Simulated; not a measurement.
# SiH₄ (singlet): PBE, r2SCAN, B97M-V over a scan of the scale of all distances, 6-31G, part 2 of 3

Gaussian basis; 6-31G, all electrons in the functionals. The steps go on from the part before.

### 16 r2SCAN, 2.012

Input file in.yaml:

```yaml
crystal:
  periodic: [false, false, false]
  atoms:
    - {symbol: Si, position_ang: [0.000000, 0.000000, 0.000000]}
    - {symbol: H, position_ang: [1.721970, 1.727795, 1.723943]}
    - {symbol: H, position_ang: [-1.729416, -1.719101, 1.725180]}
    - {symbol: H, position_ang: [-1.719717, 1.721336, -1.732632]}
    - {symbol: H, position_ang: [1.727164, -1.730029, -1.716491]}
basis:
  gaussian: {orbitals: 6-31G}
magnetization: {spin_polarized: true, initial_magnetization: 0}
hamiltonian: {xc: {name: r2SCAN}}
output: {forces: true}
```

On the command line:

```bash
$ dft run in.yaml --threads 1 --pin off --events-out ev --progress --plain --max-ram 2393MiB
```

Log:

```text
Functional definition: r2SCAN
  name "r2SCAN"
  cite "Furness, Kaplan, Ning, Perdew & Sun, J. Phys. Chem. Lett. 11, 8208 (2020) doi:10.1021/acs.jpclett.0c02405"
  cite "Furness, Kaplan, Ning, Perdew & Sun, J. Phys. Chem. Lett. 11, 9248 (2020) doi:10.1021/acs.jpclett.0c03077"
  parent r2scan
  parameter k0 = 0.174
  parameter k1 = 0.065
  parameter a1 = 4.9479
  exchange = r2scan_x(k0 = k0, k1 = k1, a1 = a1)
  correlation = r2scan_c
268 factors; integrals over basis functions are off by at most 2.2e-4 eV
mean field evaluation 1: about -7924.5360 eV, gradient 1.1e1 eV
mean field evaluation 2: about -7878.6010 eV, gradient 5.4e1 eV
mean field evaluation 4: about -7925.9972 eV, gradient 6.5e0 eV
mean field evaluation 8: about -7926.5101 eV, gradient 2.4e-1 eV
mean field evaluation 16: about -7926.5117 eV, gradient 5.3e-4 eV
mean field evaluation 32: about -7928.1020 eV, gradient 8.1e-6 eV
mean field evaluation 64: about -7928.2517 eV, gradient 7.7e-3 eV
mean field evaluation 96: about -7921.5010 eV, gradient 1.2e1 eV
mean field evaluation 128: about -7926.9341 eV, gradient 5.4e0 eV
mean field evaluation 160: about -7927.6317 eV, gradient 4.8e-4 eV
mean field evaluation 192: about -7924.9493 eV, gradient 1.0e0 eV
mean field evaluation 224: about -7928.1949 eV, gradient 5.9e-1 eV
mean field evaluation 256: about -7928.2510 eV, gradient 1.6e-1 eV
mean field -7928.25167669 eV, -291.3578751564 hartree, gradient 1.4e-5 eV, S^2 2.253881; 19 other end points of the search recorded, 0 dependent functions left out
the calculation of the forces begins
reference -7928.25168900 eV, -291.3578756087 hartree; 9, 9 occupied and 12, 12 virtual orbitals, 268 factors
WARN: the results are in doubt because the forces break the atoms' symmetry
Total energy: -7928.25168900 eV, -291.3578756087 hartree
Atom 0 at     0.000000     0.000000     0.000000 Å, force     0.295138     0.293378    -0.294414 eV/Å
Atom 1 at     1.721970     1.727795     1.723943 Å, force    -0.415952    -0.417189    -0.379916 eV/Å
Atom 2 at    -1.729416    -1.719101     1.725180 Å, force     0.159071     0.158122    -0.158681 eV/Å
Atom 3 at    -1.719717     1.721336    -1.732632 Å, force     0.378895    -0.415697     0.418370 eV/Å
Atom 4 at     1.727164    -1.730029    -1.716491 Å, force    -0.417151     0.381385     0.414642 eV/Å
Dipole moment:    -0.141310    -0.140468     0.140965 e Å
In doubt: the forces break the atoms' symmetry
```

It took 6 s on 1 thread of Intel Xeon 6975P-C, shared host.

From the report: ⟨S²⟩ of the determinant 2.254 (pure singlet: 0.00). The determinant is far from a pure spin state, so its energy mixes those of several spin states (harmless only where they are near-degenerate, as at dissociation). Mind the lines of doubt at the end of the log.

From 1.000: +11.836 eV.

### 17 r2SCAN, 2.431

Input file in.yaml:

```yaml
crystal:
  periodic: [false, false, false]
  atoms:
    - {symbol: Si, position_ang: [0.000000, 0.000000, 0.000000]}
    - {symbol: H, position_ang: [2.080571, 2.087609, 2.082955]}
    - {symbol: H, position_ang: [-2.089568, -2.077105, 2.084450]}
    - {symbol: H, position_ang: [-2.077849, 2.079805, -2.093454]}
    - {symbol: H, position_ang: [2.086846, -2.090309, -2.073952]}
basis:
  gaussian: {orbitals: 6-31G}
magnetization: {spin_polarized: true, initial_magnetization: 0}
hamiltonian: {xc: {name: r2SCAN}}
```

The command is unchanged.

Log, cut to the lines that bear on the results:

```text
Functional definition: r2SCAN
  name "r2SCAN"
  cite "Furness, Kaplan, Ning, Perdew & Sun, J. Phys. Chem. Lett. 11, 8208 (2020) doi:10.1021/acs.jpclett.0c02405"
  cite "Furness, Kaplan, Ning, Perdew & Sun, J. Phys. Chem. Lett. 11, 9248 (2020) doi:10.1021/acs.jpclett.0c03077"
  parent r2scan
[...]
272 factors; integrals over basis functions are off by at most 2.0e-4 eV
[...]
mean field -7927.37121521 eV, -291.3255187937 hartree, gradient 4.0e-6 eV, S^2 2.759278; 20 other end points of the search recorded, 0 dependent functions left out
reference -7927.37122885 eV, -291.3255192951 hartree; 9, 9 occupied and 12, 12 virtual orbitals, 272 factors
Total energy: -7927.37122885 eV, -291.3255192951 hartree
```

Run time: 7.5 s. Hardware: 1 thread of Intel Xeon 6975P-C, shared host.

From the report: ⟨S²⟩ of the determinant 2.759 (pure singlet: 0.00). The determinant is far from a pure spin state, so its energy mixes those of several spin states (harmless only where they are near-degenerate, as at dissociation).

From 1.000: +12.716 eV.

### 18 B97M-V, 0.866

Input file in.yaml:

```yaml
crystal:
  periodic: [false, false, false]
  atoms:
    - {symbol: Si, position_ang: [0.000000, 0.000000, 0.000000]}
    - {symbol: H, position_ang: [0.741166, 0.743673, 0.742015]}
    - {symbol: H, position_ang: [-0.744371, -0.739931, 0.742548]}
    - {symbol: H, position_ang: [-0.740196, 0.740893, -0.745755]}
    - {symbol: H, position_ang: [0.743401, -0.744635, -0.738808]}
basis:
  gaussian: {orbitals: 6-31G}
hamiltonian: {xc: {name: B97M-V}}
```

The command is unchanged.

Log, cut to the lines that bear on the results:

```text
Functional definition: B97M-V
  name "B97M-V"
  cite "Mardirossian & Head-Gordon, J. Chem. Phys. 142, 074111 (2015) doi:10.1063/1.4907719"
  cite "Becke, J. Chem. Phys. 107, 8554 (1997) doi:10.1063/1.475007"
  cite "Vydrov & Van Voorhis, J. Chem. Phys. 133, 244103 (2010) doi:10.1063/1.3521275"
  # Of w^i u^j: cxij and so on, Table III.
[...]
  gx(w, u) = cx00 + cx01*u + cx02*u^2 + (cx10 + cx11*u)*w
[...]
      + integral(e_c_pw_mod_opposite_spin*gos(b97_w_opposite, b97_u_opposite)) + vv10(b, c)
268 factors; integrals over basis functions are off by at most 1.2e-4 eV
[...]
mean field -7936.96372161 eV, -291.6780369019 hartree, gradient 6.8e-5 eV, S^2 0.000000; 0 other end points of the search recorded, 0 dependent functions left out
reference -7936.96376090 eV, -291.6780383458 hartree; 9, 9 occupied and 12, 12 virtual orbitals, 268 factors
Total energy: -7936.96376090 eV, -291.6780383458 hartree
```

Wall time 0.66 s (1 thread of Intel Xeon 6975P-C, shared host).

### 19 B97M-V, 1.000

Input file in.yaml:

```yaml
crystal:
  periodic: [false, false, false]
  atoms:
    - {symbol: Si, position_ang: [0.000000, 0.000000, 0.000000]}
    - {symbol: H, position_ang: [0.855850, 0.858745, 0.856831]}
    - {symbol: H, position_ang: [-0.859551, -0.854424, 0.857445]}
    - {symbol: H, position_ang: [-0.854730, 0.855535, -0.861149]}
    - {symbol: H, position_ang: [0.858431, -0.859856, -0.853127]}
basis:
  gaussian: {orbitals: 6-31G}
hamiltonian: {xc: {name: B97M-V}}
```

Launched as before.

Log, cut to the lines that bear on the results:

```text
Functional definition: B97M-V
  name "B97M-V"
  cite "Mardirossian & Head-Gordon, J. Chem. Phys. 142, 074111 (2015) doi:10.1063/1.4907719"
  cite "Becke, J. Chem. Phys. 107, 8554 (1997) doi:10.1063/1.475007"
  cite "Vydrov & Van Voorhis, J. Chem. Phys. 133, 244103 (2010) doi:10.1063/1.3521275"
  # Of w^i u^j: cxij and so on, Table III.
[...]
  gx(w, u) = cx00 + cx01*u + cx02*u^2 + (cx10 + cx11*u)*w
[...]
      + integral(e_c_pw_mod_opposite_spin*gos(b97_w_opposite, b97_u_opposite)) + vv10(b, c)
268 factors; integrals over basis functions are off by at most 1.8e-4 eV
[...]
mean field -7939.13006734 eV, -291.7576486393 hartree, gradient 2.4e-6 eV, S^2 0.000000; 0 other end points of the search recorded, 0 dependent functions left out
reference -7939.13010767 eV, -291.7576501212 hartree; 9, 9 occupied and 12, 12 virtual orbitals, 268 factors
Total energy: -7939.13010767 eV, -291.7576501212 hartree
```

Run time: 0.69 s. Hardware: 1 thread of Intel Xeon 6975P-C, shared host.

### 20 B97M-V, 1.102

Input file in.yaml:

```yaml
crystal:
  periodic: [false, false, false]
  atoms:
    - {symbol: Si, position_ang: [0.000000, 0.000000, 0.000000]}
    - {symbol: H, position_ang: [0.943147, 0.946337, 0.944227]}
    - {symbol: H, position_ang: [-0.947225, -0.941575, 0.944905]}
    - {symbol: H, position_ang: [-0.941913, 0.942799, -0.948986]}
    - {symbol: H, position_ang: [0.945991, -0.947561, -0.940146]}
basis:
  gaussian: {orbitals: 6-31G}
hamiltonian: {xc: {name: B97M-V}}
```

Same command.

Log:

```text
Functional definition: B97M-V
  name "B97M-V"
  cite "Mardirossian & Head-Gordon, J. Chem. Phys. 142, 074111 (2015) doi:10.1063/1.4907719"
  cite "Becke, J. Chem. Phys. 107, 8554 (1997) doi:10.1063/1.475007"
  cite "Vydrov & Van Voorhis, J. Chem. Phys. 133, 244103 (2010) doi:10.1063/1.3521275"
  # Of w^i u^j: cxij and so on, Table III.
  parameter cx00 = 1.000
  parameter cx01 = 1.308
  parameter cx02 = 1.901
  parameter cx10 = 0.416
  parameter cx11 = 3.070
  parameter css00 = 1.000
  parameter css02 = -1.855
  parameter css10 = -5.668
  parameter css32 = -20.497
  parameter css42 = -20.364
  parameter cos00 = 1.000
  parameter cos01 = 1.573
  parameter cos03 = -6.298
  parameter cos10 = 2.535
  parameter cos32 = -6.427
  parameter b = 6.0
  parameter c = 0.01
  gx(w, u) = cx00 + cx01*u + cx02*u^2 + (cx10 + cx11*u)*w
  gss(w, u) = css00 + css02*u^2 + css10*w + (css32*w^3 + css42*w^4)*u^2
  gos(w, u) = cos00 + cos01*u + cos03*u^3 + cos10*w + cos32*w^3*u^2
  exchange = spin_sum(e_x_unif_s*gx(b97_w, b97_u_x))
  correlation = spin_sum(e_c_pw_mod_same_spin*gss(b97_w, b97_u_same))
      + integral(e_c_pw_mod_opposite_spin*gos(b97_w_opposite, b97_u_opposite)) + vv10(b, c)
268 factors; integrals over basis functions are off by at most 2.1e-4 eV
mean field evaluation 1: about -7938.5318 eV, gradient 3.7e0 eV
mean field evaluation 2: about -7938.6184 eV, gradient 9.1e-1 eV
mean field evaluation 4: about -7938.6220 eV, gradient 5.1e-2 eV
mean field evaluation 8: about -7938.6156 eV, gradient 1.3e-4 eV
mean field -7938.61562512 eV, -291.7387432363 hartree, gradient 2.2e-5 eV, S^2 0.000000; 0 other end points of the search recorded, 0 dependent functions left out
reference -7938.61566634 eV, -291.7387447510 hartree; 9, 9 occupied and 12, 12 virtual orbitals, 268 factors
Total energy: -7938.61566634 eV, -291.7387447510 hartree
```

It took 0.66 s on 1 thread of Intel Xeon 6975P-C, shared host.

From 1.000: +0.514 eV.

### 21 B97M-V, 1.288

Input file in.yaml:

```yaml
crystal:
  periodic: [false, false, false]
  atoms:
    - {symbol: Si, position_ang: [0.000000, 0.000000, 0.000000]}
    - {symbol: H, position_ang: [1.102335, 1.106064, 1.103598]}
    - {symbol: H, position_ang: [-1.107102, -1.100498, 1.104390]}
    - {symbol: H, position_ang: [-1.100893, 1.101929, -1.109160]}
    - {symbol: H, position_ang: [1.105659, -1.107494, -1.098827]}
basis:
  gaussian: {orbitals: 6-31G}
hamiltonian: {xc: {name: B97M-V}}
```

The command is unchanged.

Log:

```text
Functional definition: B97M-V
  name "B97M-V"
  cite "Mardirossian & Head-Gordon, J. Chem. Phys. 142, 074111 (2015) doi:10.1063/1.4907719"
  cite "Becke, J. Chem. Phys. 107, 8554 (1997) doi:10.1063/1.475007"
  cite "Vydrov & Van Voorhis, J. Chem. Phys. 133, 244103 (2010) doi:10.1063/1.3521275"
  # Of w^i u^j: cxij and so on, Table III.
  parameter cx00 = 1.000
  parameter cx01 = 1.308
  parameter cx02 = 1.901
  parameter cx10 = 0.416
  parameter cx11 = 3.070
  parameter css00 = 1.000
  parameter css02 = -1.855
  parameter css10 = -5.668
  parameter css32 = -20.497
  parameter css42 = -20.364
  parameter cos00 = 1.000
  parameter cos01 = 1.573
  parameter cos03 = -6.298
  parameter cos10 = 2.535
  parameter cos32 = -6.427
  parameter b = 6.0
  parameter c = 0.01
  gx(w, u) = cx00 + cx01*u + cx02*u^2 + (cx10 + cx11*u)*w
  gss(w, u) = css00 + css02*u^2 + css10*w + (css32*w^3 + css42*w^4)*u^2
  gos(w, u) = cos00 + cos01*u + cos03*u^3 + cos10*w + cos32*w^3*u^2
  exchange = spin_sum(e_x_unif_s*gx(b97_w, b97_u_x))
  correlation = spin_sum(e_c_pw_mod_same_spin*gss(b97_w, b97_u_same))
      + integral(e_c_pw_mod_opposite_spin*gos(b97_w_opposite, b97_u_opposite)) + vv10(b, c)
268 factors; integrals over basis functions are off by at most 1.9e-4 eV
mean field evaluation 1: about -7935.7717 eV, gradient 3.8e0 eV
mean field evaluation 2: about -7935.7344 eV, gradient 5.1e0 eV
mean field evaluation 4: about -7935.8625 eV, gradient 2.1e-2 eV
mean field evaluation 8: about -7935.8539 eV, gradient 1.9e-4 eV
mean field -7935.85387173 eV, -291.6372506713 hartree, gradient 1.4e-6 eV, S^2 0.000000; 0 other end points of the search recorded, 0 dependent functions left out
reference -7935.85391416 eV, -291.6372522305 hartree; 9, 9 occupied and 12, 12 virtual orbitals, 268 factors
Total energy: -7935.85391416 eV, -291.6372522305 hartree
```

Run time: 0.75 s. Hardware: 1 thread of Intel Xeon 6975P-C, shared host.

From 1.000: +3.276 eV.

### 22 B97M-V, 1.475

Input file in.yaml:

```yaml
crystal:
  periodic: [false, false, false]
  atoms:
    - {symbol: Si, position_ang: [0.000000, 0.000000, 0.000000]}
    - {symbol: H, position_ang: [1.262379, 1.266649, 1.263825]}
    - {symbol: H, position_ang: [-1.267838, -1.260276, 1.264732]}
    - {symbol: H, position_ang: [-1.260727, 1.261914, -1.270195]}
    - {symbol: H, position_ang: [1.266186, -1.268287, -1.258362]}
basis:
  gaussian: {orbitals: 6-31G}
magnetization: {spin_polarized: true, initial_magnetization: 0}
hamiltonian: {xc: {name: B97M-V}}
```

Same command.

Log:

```text
Functional definition: B97M-V
  name "B97M-V"
  cite "Mardirossian & Head-Gordon, J. Chem. Phys. 142, 074111 (2015) doi:10.1063/1.4907719"
  cite "Becke, J. Chem. Phys. 107, 8554 (1997) doi:10.1063/1.475007"
  cite "Vydrov & Van Voorhis, J. Chem. Phys. 133, 244103 (2010) doi:10.1063/1.3521275"
  # Of w^i u^j: cxij and so on, Table III.
  parameter cx00 = 1.000
  parameter cx01 = 1.308
  parameter cx02 = 1.901
  parameter cx10 = 0.416
  parameter cx11 = 3.070
  parameter css00 = 1.000
  parameter css02 = -1.855
  parameter css10 = -5.668
  parameter css32 = -20.497
  parameter css42 = -20.364
  parameter cos00 = 1.000
  parameter cos01 = 1.573
  parameter cos03 = -6.298
  parameter cos10 = 2.535
  parameter cos32 = -6.427
  parameter b = 6.0
  parameter c = 0.01
  gx(w, u) = cx00 + cx01*u + cx02*u^2 + (cx10 + cx11*u)*w
  gss(w, u) = css00 + css02*u^2 + css10*w + (css32*w^3 + css42*w^4)*u^2
  gos(w, u) = cos00 + cos01*u + cos03*u^3 + cos10*w + cos32*w^3*u^2
  exchange = spin_sum(e_x_unif_s*gx(b97_w, b97_u_x))
  correlation = spin_sum(e_c_pw_mod_same_spin*gss(b97_w, b97_u_same))
      + integral(e_c_pw_mod_opposite_spin*gos(b97_w_opposite, b97_u_opposite)) + vv10(b, c)
268 factors; integrals over basis functions are off by at most 1.6e-4 eV
mean field evaluation 1: about -7932.3164 eV, gradient 4.8e0 eV
mean field evaluation 2: about -7931.4796 eV, gradient 1.0e1 eV
mean field evaluation 4: about -7932.5801 eV, gradient 2.1e-1 eV
mean field evaluation 8: about -7932.5771 eV, gradient 4.0e-3 eV
mean field -7932.57708665 eV, -291.5168310407 hartree, gradient 6.0e-5 eV, S^2 0.000000; 1 other end points of the search recorded, 0 dependent functions left out
reference -7932.57713057 eV, -291.5168326547 hartree; 9, 9 occupied and 12, 12 virtual orbitals, 268 factors
Total energy: -7932.57713057 eV, -291.5168326547 hartree
```

It took 1.1 s on 1 thread of Intel Xeon 6975P-C, shared host.

From the report: ⟨S²⟩ of the determinant 0.000 (pure singlet: 0.00).

From 1.000: +6.553 eV.

### 23 B97M-V, 1.743

Input file in.yaml:

```yaml
crystal:
  periodic: [false, false, false]
  atoms:
    - {symbol: Si, position_ang: [0.000000, 0.000000, 0.000000]}
    - {symbol: H, position_ang: [1.491747, 1.496793, 1.493456]}
    - {symbol: H, position_ang: [-1.498197, -1.489261, 1.494527]}
    - {symbol: H, position_ang: [-1.489795, 1.491197, -1.500983]}
    - {symbol: H, position_ang: [1.496246, -1.498728, -1.487000]}
basis:
  gaussian: {orbitals: 6-31G}
magnetization: {spin_polarized: true, initial_magnetization: 0}
hamiltonian: {xc: {name: B97M-V}}
```

Launched as before.

Log:

```text
Functional definition: B97M-V
  name "B97M-V"
  cite "Mardirossian & Head-Gordon, J. Chem. Phys. 142, 074111 (2015) doi:10.1063/1.4907719"
  cite "Becke, J. Chem. Phys. 107, 8554 (1997) doi:10.1063/1.475007"
  cite "Vydrov & Van Voorhis, J. Chem. Phys. 133, 244103 (2010) doi:10.1063/1.3521275"
  # Of w^i u^j: cxij and so on, Table III.
  parameter cx00 = 1.000
  parameter cx01 = 1.308
  parameter cx02 = 1.901
  parameter cx10 = 0.416
  parameter cx11 = 3.070
  parameter css00 = 1.000
  parameter css02 = -1.855
  parameter css10 = -5.668
  parameter css32 = -20.497
  parameter css42 = -20.364
  parameter cos00 = 1.000
  parameter cos01 = 1.573
  parameter cos03 = -6.298
  parameter cos10 = 2.535
  parameter cos32 = -6.427
  parameter b = 6.0
  parameter c = 0.01
  gx(w, u) = cx00 + cx01*u + cx02*u^2 + (cx10 + cx11*u)*w
  gss(w, u) = css00 + css02*u^2 + css10*w + (css32*w^3 + css42*w^4)*u^2
  gos(w, u) = cos00 + cos01*u + cos03*u^3 + cos10*w + cos32*w^3*u^2
  exchange = spin_sum(e_x_unif_s*gx(b97_w, b97_u_x))
  correlation = spin_sum(e_c_pw_mod_same_spin*gss(b97_w, b97_u_same))
      + integral(e_c_pw_mod_opposite_spin*gos(b97_w_opposite, b97_u_opposite)) + vv10(b, c)
268 factors; integrals over basis functions are off by at most 1.1e-4 eV
mean field evaluation 1: about -7927.6498 eV, gradient 8.3e0 eV
mean field evaluation 2: about -7916.9428 eV, gradient 3.2e1 eV
mean field evaluation 4: about -7928.6373 eV, gradient 1.9e-1 eV
mean field evaluation 8: about -7928.6342 eV, gradient 3.7e-2 eV
mean field evaluation 16: about -7928.6548 eV, gradient 3.2e-1 eV
mean field evaluation 32: about -7928.6762 eV, gradient 1.2e-2 eV
mean field evaluation 64: about -7928.6806 eV, gradient 9.0e-3 eV
mean field evaluation 96: about -7928.6350 eV, gradient 9.3e-1 eV
mean field evaluation 128: about -7928.6761 eV, gradient 3.1e-2 eV
mean field evaluation 160: about -7928.6586 eV, gradient 4.4e-1 eV
mean field evaluation 192: about -7928.6473 eV, gradient 5.7e-1 eV
mean field -7928.68062775 eV, -291.3736388171 hartree, gradient 8.4e-6 eV, S^2 0.546146; 14 other end points of the search recorded, 0 dependent functions left out
reference -7928.68067454 eV, -291.3736405366 hartree; 9, 9 occupied and 12, 12 virtual orbitals, 268 factors
Total energy: -7928.68067454 eV, -291.3736405366 hartree
```

Wall time 35 s (1 thread of Intel Xeon 6975P-C, shared host).

From the report: ⟨S²⟩ of the determinant 0.546 (pure singlet: 0.00). The determinant is far from a pure spin state, so its energy mixes those of several spin states (harmless only where they are near-degenerate, as at dissociation).

From 1.000: +10.449 eV.

### 24 B97M-V, 2.012

Input file in.yaml:

```yaml
crystal:
  periodic: [false, false, false]
  atoms:
    - {symbol: Si, position_ang: [0.000000, 0.000000, 0.000000]}
    - {symbol: H, position_ang: [1.721970, 1.727795, 1.723943]}
    - {symbol: H, position_ang: [-1.729416, -1.719101, 1.725180]}
    - {symbol: H, position_ang: [-1.719717, 1.721336, -1.732632]}
    - {symbol: H, position_ang: [1.727164, -1.730029, -1.716491]}
basis:
  gaussian: {orbitals: 6-31G}
magnetization: {spin_polarized: true, initial_magnetization: 0}
hamiltonian: {xc: {name: B97M-V}}
```

Same command.

Log:

```text
Functional definition: B97M-V
  name "B97M-V"
  cite "Mardirossian & Head-Gordon, J. Chem. Phys. 142, 074111 (2015) doi:10.1063/1.4907719"
  cite "Becke, J. Chem. Phys. 107, 8554 (1997) doi:10.1063/1.475007"
  cite "Vydrov & Van Voorhis, J. Chem. Phys. 133, 244103 (2010) doi:10.1063/1.3521275"
  # Of w^i u^j: cxij and so on, Table III.
  parameter cx00 = 1.000
  parameter cx01 = 1.308
  parameter cx02 = 1.901
  parameter cx10 = 0.416
  parameter cx11 = 3.070
  parameter css00 = 1.000
  parameter css02 = -1.855
  parameter css10 = -5.668
  parameter css32 = -20.497
  parameter css42 = -20.364
  parameter cos00 = 1.000
  parameter cos01 = 1.573
  parameter cos03 = -6.298
  parameter cos10 = 2.535
  parameter cos32 = -6.427
  parameter b = 6.0
  parameter c = 0.01
  gx(w, u) = cx00 + cx01*u + cx02*u^2 + (cx10 + cx11*u)*w
  gss(w, u) = css00 + css02*u^2 + css10*w + (css32*w^3 + css42*w^4)*u^2
  gos(w, u) = cos00 + cos01*u + cos03*u^3 + cos10*w + cos32*w^3*u^2
  exchange = spin_sum(e_x_unif_s*gx(b97_w, b97_u_x))
  correlation = spin_sum(e_c_pw_mod_same_spin*gss(b97_w, b97_u_same))
      + integral(e_c_pw_mod_opposite_spin*gos(b97_w_opposite, b97_u_opposite)) + vv10(b, c)
268 factors; integrals over basis functions are off by at most 2.2e-4 eV
mean field evaluation 1: about -7923.3011 eV, gradient 1.1e1 eV
mean field evaluation 2: about -7871.5116 eV, gradient 5.5e1 eV
mean field evaluation 4: about -7923.8585 eV, gradient 1.3e1 eV
mean field evaluation 8: about -7924.9166 eV, gradient 8.6e0 eV
mean field evaluation 16: about -7925.9619 eV, gradient 6.8e-1 eV
mean field evaluation 32: about -7926.6019 eV, gradient 8.1e-1 eV
mean field evaluation 64: about -7926.8108 eV, gradient 7.0e-5 eV
mean field evaluation 96: about -7924.4743 eV, gradient 4.3e0 eV
mean field evaluation 128: about -7924.3368 eV, gradient 2.0e-2 eV
mean field evaluation 160: about -7925.2310 eV, gradient 1.8e-5 eV
mean field evaluation 192: about -7926.2059 eV, gradient 3.6e-3 eV
mean field evaluation 224: about -7925.2839 eV, gradient 4.2e-1 eV
mean field evaluation 256: about -7924.7973 eV, gradient 4.5e0 eV
mean field evaluation 288: about -7924.8465 eV, gradient 2.5e0 eV
mean field evaluation 320: about -7920.4936 eV, gradient 1.1e1 eV
mean field evaluation 352: about -7924.8470 eV, gradient 2.5e0 eV
mean field -7926.81079065 eV, -291.3049235711 hartree, gradient 2.5e-5 eV, S^2 1.965210; 27 other end points of the search recorded, 0 dependent functions left out
reference -7926.81084360 eV, -291.3049255168 hartree; 9, 9 occupied and 12, 12 virtual orbitals, 268 factors
Total energy: -7926.81084360 eV, -291.3049255168 hartree
```

Wall time 17 s (1 thread of Intel Xeon 6975P-C, shared host).

From the report: ⟨S²⟩ of the determinant 1.965 (pure singlet: 0.00). The determinant is far from a pure spin state, so its energy mixes those of several spin states (harmless only where they are near-degenerate, as at dissociation).

From 1.000: +12.319 eV.

(Continued in part 3 of 3.)
